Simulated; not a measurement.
In LDA (plane waves, PAW), TaSi2 in the hexagonal phase (P6_422; Ta on 3c, Si on 6i) relaxes to a = 4.732 Å, c = 6.518 Å. Its formation energy from the elements is -0.57 eV/atom, with no fitted shifts.

Electronic character: metallic (no gap).

An equation-of-state fit gives a bulk modulus of 202 GPa. The relaxed-ion elastic constants in GPa are C11 = 394, C12 = 82.6, C13 = 99.1, C33 = 490, C44 = 145. The elastic constants imply a Debye temperature near 555 K. The highest mode at Γ lies at 51.2 meV.

Measured, for comparison: ΔH_f (eV/atom) -0.48 [room temperature; 298 K; as given in Amanda Wang, Ryan Kingsbury, Matthew McDermott et al., Scientific Reports (2021), doi:10.1038/s41598-021-94550-5] against -0.57. The calculation is for a static lattice.

The workflow started from an entry of the Crystallography Open Database (COD), which files this formula under 2 space groups. Whether it is the stable phase at ambient conditions was not checked. The cell was relaxed with LDA under the symmetry of its start; whether a distortion lowers the energy is not shown. No spin polarisation was allowed. As this level gives no gap, shear constants depend on the k-mesh and smearing (Fermi–Dirac, 0.1 eV here). The references are the lowest solids computed at this level, not always the standard phases. Scalar-relativistic: spin–orbit coupling is off unless named, which matters more the heavier the elements.

Potentials: the later of the program's two PAW sets.
